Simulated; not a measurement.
**SiN (quartet): correlated methods under varied settings**

What do other methods and options give for SiN (quartet) at this geometry, and how long do they take?

Program: an electronic-structure code, Gaussian basis. Level of theory: the settings change from run to run. These are calculated values, not measurements.

19 further runs of the same task are left out: 1 for a mislabelled method, 6 that didn't finish, 12 set aside as unsound or not needed.

### Step 1. What is computed

The geometry is a PBE0/def2-TZVP stationary point (not a proven minimum).

2 atoms, charge 0, spin multiplicity 4.

Atoms are counted from 1 here; the program's logs count them from 0.

Bond lengths: Si1–N2 1.889 Å.

### Step 2. CCSD(T) on UHF/def2-mTZVP

File in.yaml:

```yaml
crystal:
  periodic: [false, false, false]
  atoms:
    - {symbol: Si, position_ang: [0.000000, 0.000000, 0.000000]}
    - {symbol: N, position_ang: [0.000000, 0.000000, 1.889128]}
basis:
  gaussian: {orbitals: def2-mTZVP}
magnetization: {spin_polarized: true, initial_magnetization: 3}
correlation: {method: ccsd_t, electrons: all, diis_vectors: 12}
```

The run is started by

```console
$ dft run in.yaml --threads 1 --pin off --events-out ev --progress --plain --max-ram 2393MiB
```

Output, cut to the lines that bear on the results:

```text
Functional definition: HF
  name "HF"
  cite "Fock, Z. Phys. 61, 126 (1930) doi:10.1007/BF01340294"
  parent pbe
[...]
334 factors; integrals over basis functions are off by at most 1.4e-3 eV
[...]
mean field -9340.58714459 eV, -343.2602462862 hartree, gradient 2.1e-6 eV, S^2 3.793899; 15 other end points of the search recorded, 0 dependent functions left out
determinant -9340.58714459 eV, -343.2602462862 hartree, with singles and doubles -9347.06579519 eV, -343.4983323043 hartree
determinant -9339.69961431 eV, -343.2276301501 hartree, with singles and doubles -9346.59445880 eV, -343.4810110115 hartree
determinant -9339.20584154 eV, -343.2094843353 hartree, with singles and doubles -9346.09381234 eV, -343.4626125937 hartree
determinant -9337.32164490 eV, -343.1402413861 hartree, with singles and doubles -9343.65361881 eV, -343.3729371353 hartree
determinant -9340.58714459 eV, -343.2602462862 hartree, with singles and doubles -9347.06663156 eV, -343.4983630406 hartree
determinant -9339.69961431 eV, -343.2276301501 hartree, with singles and doubles -9346.61985135 eV, -343.4819441708 hartree
reference -9340.58714459 eV, -343.2602462862 hartree; 12, 9 occupied and 29, 32 virtual orbitals, 334 factors
second order -5.59074928 eV of doubles, -0.00000000 eV of singles
cycle   1  -6.47948321 eV  change    3.8e-6 eV  update   3.0e-6
perturbative correction -0.16260602 eV, -0.0059756608 hartree
Total energy: -9347.22923381 eV, -343.5043385629 hartree
```

Wall time 8 s (1 thread of Arm Neoverse V2, shared host).

From the report: ⟨S²⟩ of the determinant 3.794 (pure quartet: 3.75); correlation -6.6421 eV; T1 0.014; largest double amplitude 0.05.

### Step 3. BCCD on UHF/6-31++G**

File in.yaml:

```yaml
crystal:
  periodic: [false, false, false]
  atoms:
    - {symbol: Si, position_ang: [0.000000, 0.000000, 0.000000]}
    - {symbol: N, position_ang: [0.000000, 0.000000, 1.889128]}
basis:
  gaussian: {orbitals: "6-31++G**"}
magnetization: {spin_polarized: true, initial_magnetization: 3}
correlation: {method: bccd, electrons: all}
```

Launched as before.

Output, cut to the lines that bear on the results:

```text
Functional definition: HF
  name "HF"
  cite "Fock, Z. Phys. 61, 126 (1930) doi:10.1007/BF01340294"
  parent pbe
[...]
362 factors; integrals over basis functions are off by at most 1.4e-3 eV
[...]
mean field -9339.71680887 eV, -343.2282620385 hartree, gradient 1.7e-6 eV, S^2 3.795738; 15 other end points of the search recorded, 0 dependent functions left out
determinant -9339.71680887 eV, -343.2282620385 hartree, with singles and doubles -9345.04687315 eV, -343.4241382878 hartree
determinant -9338.82849501 eV, -343.1956171063 hartree, with singles and doubles -9344.59082132 eV, -343.4073786922 hartree
determinant -9338.34682185 eV, -343.1779159443 hartree, with singles and doubles -9344.10206206 eV, -343.3894171208 hartree
determinant -9336.39349080 eV, -343.1061323522 hartree, with singles and doubles -9341.62849082 eV, -343.2985150543 hartree
determinant -9339.71680887 eV, -343.2282620385 hartree, with singles and doubles -9345.08593221 eV, -343.4255736820 hartree
determinant -9338.82849501 eV, -343.1956171063 hartree, with singles and doubles -9344.64071178 eV, -343.4092121330 hartree
reference -9339.71680887 eV, -343.2282620385 hartree; 12, 9 occupied and 30, 33 virtual orbitals, 362 factors
second order -4.47330981 eV of doubles, -0.00000000 eV of singles
cycle   1  -5.35932423 eV  change    9.8e-3 eV  update   7.1e-3
[...]
cycle   8  -5.35683800 eV  change   -6.9e-6 eV  update   1.7e-5
Total energy: -9345.07364687 eV, -343.4251222040 hartree
```

Run time: 7.5 s. Hardware: 1 thread of Arm Neoverse V2, shared host.

From the report: ⟨S²⟩ of the determinant 3.796 (pure quartet: 3.75); correlation -5.3568 eV; largest double amplitude 0.05.

### Step 4. CCSDT(Q)/B on ROHF/6-31G

File in.yaml:

```yaml
crystal:
  periodic: [false, false, false]
  atoms:
    - {symbol: Si, position_ang: [0.000000, 0.000000, 0.000000]}
    - {symbol: N, position_ang: [0.000000, 0.000000, 1.889128]}
basis:
  gaussian: {orbitals: 6-31G}
magnetization: {spin_polarized: false, initial_magnetization: 3}
correlation: {method: ccsdt_q_b, electrons: outside_noble_gas}
scf: {omitted_lower_state_checks: [cluster_reference]}
output: {forces: true}
```

Launched as before.

Output, cut to the lines that bear on the results:

```text
Functional definition: HF
  name "HF"
  cite "Fock, Z. Phys. 61, 126 (1930) doi:10.1007/BF01340294"
  parent pbe
[...]
459 factors; integrals over basis functions are off by at most 3.0e-8 eV
[...]
mean field -9338.54633579 eV, -343.1852479463 hartree, gradient 8.1e-6 eV, S^2 3.750000; 16 other end points of the search recorded, 0 dependent functions left out
6 core orbitals not correlated: weight in the atoms' cores, before any rotation towards them, 1.000 or more for the frozen orbitals, at most 0.000 for the correlated occupied ones
reference -9338.54633579 eV, -343.1852479463 hartree; 6, 3 occupied and 10, 13 virtual orbitals, 459 factors
second order -2.16099020 eV of doubles, -0.05118343 eV of singles
cycle   1  -2.57974647 eV  change   -3.7e-1 eV  update   6.9e-2
[...]
cycle  23  -2.88546823 eV  change   -2.7e-7 eV  update   2.7e-7
perturbative correction -0.00563409 eV, -0.0002070492 hartree
[...]
Total energy: -9341.43743812 eV, -343.2914939971 hartree
Atom 0 at     0.000000     0.000000     0.000000 Å, force    -0.000000    -0.000000    -2.363154 eV/Å
Atom 1 at     0.000000     0.000000     1.889128 Å, force     0.000000     0.000000     2.363154 eV/Å
Dipole moment:     0.000000    -0.000000    -0.279989 e Å
Checks for a lower state left out: cluster_reference
```

Wall time 8 s (1 thread of Arm Neoverse V2, shared host).

From the report: correlation -2.8911 eV; T1 0.025; largest double amplitude 0.06.

### Step 5. NEVPT4(SD)(5,5)/cc-pVDZ

File in.yaml:

```yaml
crystal:
  periodic: [false, false, false]
  atoms:
    - {symbol: Si, position_ang: [0.000000, 0.000000, 0.000000]}
    - {symbol: N, position_ang: [0.000000, 0.000000, 1.889128]}
basis:
  gaussian: {orbitals: cc-pVDZ}
magnetization: {spin_polarized: false, initial_magnetization: 3}
correlation: {method: fic_nevpt4_sd, electrons: outside_noble_gas, active_space: {window: {electrons: 5, orbitals: 5}}}
```

Same command.

Output, cut to the lines that bear on the results:

```text
Functional definition: HF
  name "HF"
  cite "Fock, Z. Phys. 61, 126 (1930) doi:10.1007/BF01340294"
  parent pbe
[...]
321 factors; integrals over basis functions are off by at most 7.4e-4 eV
[...]
mean field -9339.87169947 eV, -343.2339541630 hartree, gradient 4.6e-6 eV, S^2 3.750000; 17 other end points of the search recorded, 0 dependent functions left out
reference -9339.87169947 eV, -343.2339541630 hartree; 12, 9 occupied and 20, 23 virtual orbitals, 321 factors
state -9340.42795609 eV, -343.2543962167 hartree
state -9340.42795609 eV, -343.2543962167 hartree; corrected -9345.17042186 eV, -343.4286786194 hartree
state -9340.34045022 eV, -343.2511804355 hartree
state -9340.34045022 eV, -343.2511804355 hartree; corrected -9345.13567944 eV, -343.4274018590 hartree
state -9340.42795609 eV, -343.2543962167 hartree; corrected -9345.17042186 eV, -343.4286786194 hartree
Total energy: -9345.17042186 eV, -343.4286786194 hartree
```

Run time: 2.1 s. Hardware: 1 thread of Arm Neoverse V2, shared host.

From the report: 9 determinants; active occupations 1.97, 1.00, 1.00, 1.00, 0.03.

### Step 6. BCCD on UHF/6-31++G**

File in.yaml:

```yaml
crystal:
  periodic: [false, false, false]
  atoms:
    - {symbol: Si, position_ang: [0.000000, 0.000000, 0.000000]}
    - {symbol: N, position_ang: [0.000000, 0.000000, 1.889128]}
basis:
  gaussian: {orbitals: "6-31++G**", point_charges: [{charge: 1.00, position_ang: [2.985, -0.399, 0.637]}]}
magnetization: {spin_polarized: true, initial_magnetization: 3}
correlation: {method: bccd, electrons: all, diis_vectors: 2}
output: {forces: true}
```

The command is unchanged.

Output, cut to the lines that bear on the results:

```text
Functional definition: HF
  name "HF"
  cite "Fock, Z. Phys. 61, 126 (1930) doi:10.1007/BF01340294"
  parent pbe
[...]
362 factors; integrals over basis functions are off by at most 1.4e-3 eV
[...]
mean field -9340.19114905 eV, -343.2456937185 hartree, gradient 4.9e-6 eV, S^2 3.788438; 16 other end points of the search recorded, 0 dependent functions left out
determinant -9340.19114905 eV, -343.2456937185 hartree, with singles and doubles -9345.53722498 eV, -343.4421583852 hartree
determinant -9339.57448437 eV, -343.2230317098 hartree, with singles and doubles -9344.93643307 eV, -343.4200796900 hartree
determinant -9339.33710345 eV, -343.2143081216 hartree, with singles and doubles -9345.05202780 eV, -343.4243277179 hartree
determinant -9339.15131366 eV, -343.2074804729 hartree, with singles and doubles -9344.90523667 eV, -343.4189332433 hartree
[...]
determinant -9336.93586909 eV, -343.1260643865 hartree, with singles and doubles -9342.01212274 eV, -343.3126132673 hartree
determinant -9340.19114905 eV, -343.2456937185 hartree, with singles and doubles -9345.57507228 eV, -343.4435492480 hartree
determinant -9339.33710345 eV, -343.2143081216 hartree, with singles and doubles -9345.08295535 eV, -343.4254642843 hartree
reference -9340.19114905 eV, -343.2456937185 hartree; 12, 9 occupied and 30, 33 virtual orbitals, 362 factors
second order -4.49504711 eV of doubles, -0.00000000 eV of singles
cycle   1  -5.37162206 eV  change    1.2e-2 eV  update   8.9e-3
[...]
cycle   4  -5.36851439 eV  change   -1.0e-7 eV  update   1.5e-7
[...]
Total energy: -9345.55966344 eV, -343.4429829836 hartree
Atom 0 at     0.000000     0.000000     0.000000 Å, force     0.614572    -0.082149     0.295923 eV/Å
Atom 1 at     0.000000     0.000000     1.889128 Å, force    -0.149069     0.019926    -0.102242 eV/Å
Dipole moment:    -0.618375     0.082657    -0.311630 e Å
```

Run time: 21 s. Hardware: 1 thread of Arm Neoverse V2, shared host; peak memory 0.25 GiB.

From the report: ⟨S²⟩ of the determinant 3.788 (pure quartet: 3.75); correlation -5.3685 eV; largest double amplitude 0.05.

### Step 7. All runs side by side

```tsv
level	correlated	functions	energy (eV)	time
CCSD(T) on UHF/def2-mTZVP	all	41	-9347.2292	8 s
BCCD on UHF/6-31++G**	all	42	-9345.0736	7.5 s
CCSDT(Q)/B on ROHF/6-31G	outside noble gas	22	-9341.4374	8 s
NEVPT4(SD)(5,5)/cc-pVDZ	outside noble gas	32	-9345.1704	2.1 s
BCCD on UHF/6-31++G** (beside a point charge)	all	42	-9345.5597	21 s
```

### Step 8. Outcome

| quantity | value |
| --- | --- |
| runs | 5 |
| quickest | NEVPT4(SD)(5,5)/cc-pVDZ, 2.1 s |
| slowest | BCCD on UHF/6-31++G** (beside a point charge), 21 s |

**Reading.** Total energies in different bases, with other cores or another treatment of relativity can't be set against each other. BCCD on UHF/6-31++G** (beside a point charge) took 10 times as long as NEVPT4(SD)(5,5)/cc-pVDZ; the jobs differ in more than the method.
